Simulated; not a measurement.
fcc Ag, treated with HSE06 (plane waves, PAW).

Numerical settings: plane-wave cutoff 520 eV, 14×14×14 k mesh, Fermi–Dirac smearing of the program's default width, no spin polarisation, scalar-relativistic PAW data made under PBE.

Computed at the level's own relaxed cell.

```xyz
1
Lattice="0.0000 2.0698 2.0698 2.0698 0.0000 2.0698 2.0698 2.0698 0.0000" Properties=species:S:1:pos:R:3 pbc="T T T"
Ag     0.0000     0.0000     0.0000
```

### Question
Give the elastic tensor (Voigt notation, GPa, ions relaxed, in the Cartesian axes of the cell as printed).

### Answer

```
  103.5    78.6    78.6     0.0     0.0     0.0
   78.6   103.5    78.6     0.0     0.0     0.0
   78.6    78.6   103.5     0.0     0.0     0.0
    0.0     0.0     0.0    43.0     0.0     0.0
    0.0     0.0     0.0     0.0    43.0     0.0
    0.0     0.0     0.0     0.0     0.0    43.0
```

Measured, for comparison: elastic constant C11 131 GPa, elastic constant C12 97.3 GPa, elastic constant C44 51.1 GPa (0 K, low-temperature values given for 0 K; zero-point effects included; as tabulated in Li et al. (2021), arXiv:2102.01972). Computed less measured: elastic constant C11 -21 %, elastic constant C12 -19 %, elastic constant C44 -16 %.

Note: hybrids on metals are sensitive to the k mesh.

Static lattice: no zero-point or thermal effects.
